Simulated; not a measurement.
SnTe (rock salt): measured values beside static-lattice DFT from the program (plane waves, PAW), each functional on its own relaxed cell.

Basis and source of the measured values:
- a, V: room temperature; as given in Ayanesh Maiti, Ankita Singh, Kartik K. Iyer et al., Applied Physics Letters (2022), arXiv:2109.01420
- B₀, K_Hill, G_Hill: temperature not stated; as given in Cormac Toher, Corey Oses, Jose J. Plata et al., Physical Review Materials (2017), arXiv:1611.05714
- gap: bulk gap, ARPES or transport; rounded; 0 K or low temperature; 4 K; as given in Yoichi Ando, Journal of the Physical Society of Japan (2013), arXiv:1304.5693
- C11, C12, C44: temperature not stated; as given in arXiv:1811.08464
- ΔH_f: room temperature; 298 K; as given in Amanda Wang, Ryan Kingsbury, Matthew McDermott et al., Scientific Reports (2021), doi:10.1038/s41598-021-94550-5

| quantity | measured | HSE06 | PBE | r²SCAN |
|---|---|---|---|---|
| a (Å) | 6.316 | ___ | 6.410 | 6.376 |
| V (Å³/atom) | 31.50 | ___ | 32.91 | 32.40 |
| B₀ (GPa) | 37.8 | ___ | 40.2 | 43.8 |
| gap (eV) | 0.30 | ___ | 0.05 | 0.14 |
| K_Hill (GPa) | 37.8 | – | – | 44.5 |
| G_Hill (GPa) | 20.8 | – | – | 30.5 |
| C11 (GPa) | 109 | – | – | 126 |
| C12 (GPa) | 2.1 | – | – | 3.7 |
| C44 (GPa) | 9.7 | – | – | 18.4 |
| ΔH_f (eV/atom) | -0.31 | – | -0.29 | -0.26 |

Problem. Some entries are withheld; supply them.

Solution. 
- a (Å), HSE06: 6.364
- V (Å³/atom), HSE06: 32.21
- B₀ (GPa), HSE06: 43.4
- gap (eV), HSE06: 0.23

Where the basis is not the static lattice, differences also hold thermal and zero-point effects, which the calculations leave out.

Unstable at this level: SnTe, rock salt with r²SCAN. All cells were relaxed under the symmetry of their starts (and spin orders); stability against distortions was not tested throughout. Scalar-relativistic: spin–orbit coupling is off unless named, which matters more the heavier the elements. The gaps' sizes alone mislead here: SnTe's measured gap is an inverted one (it is a topological crystalline insulator), while the HSE06 gap without spin–orbit coupling nearly closes on compression and then reopens, so at the relaxed volume its band order is the normal one. Close values are then no sign of agreement.

Potentials: the earlier of the program's two PAW sets. The files were generated under PBE; for other functionals the program regenerates the frozen cores, and for LDA and PBEsol the local potential too.

The program is a plane-wave DFT code.

Formation energies count from the lowest solids of the elements computed at the same level, not from gases.
